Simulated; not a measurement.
For zinc-blende HgSe, PBE+SOC (plane waves, PAW) gives:

```
Property               Result
-------------------  --------
lattice parameter a   6.236 Å
bulk modulus B0      43.8 GPa
```

Task: What does B3LYP (VWN-RPA form) (PAW) give for the same quantities?

Result: 
- lattice constant a: 6.305 Å (grows by 1.1 %)
- bulk modulus: 42.5 GPa (decreases by 3.0 %)

For comparison: lattice constant a 6.085 Å (measured, 293 K, no zero-point or thermal correction; as tabulated in Cardona et al. (2009), arXiv:0908.2634); bulk modulus 50 GPa (measured, temperature not stated, no zero-point or thermal correction, our sources range from 48.5 to 51.6; as tabulated in Toher et al. (2017), arXiv:1611.05714).

Changes are worked out from the printed values.

Unless a cell is named, each level is at its own relaxed cell (PBE+SOC 30.32, B3LYP (VWN-RPA form) 31.34 Å³/atom).

Levels without +SOC leave out spin–orbit coupling, which shifts energies and cells of such heavy elements.

Caveats: B3LYP's cell volume is over a tenth larger than the measured one, for the same zinc-blende phase. The program's density-functional and Hartree–Fock values are scalar-relativistic unless marked +SOC, with PAW data made under PBE.
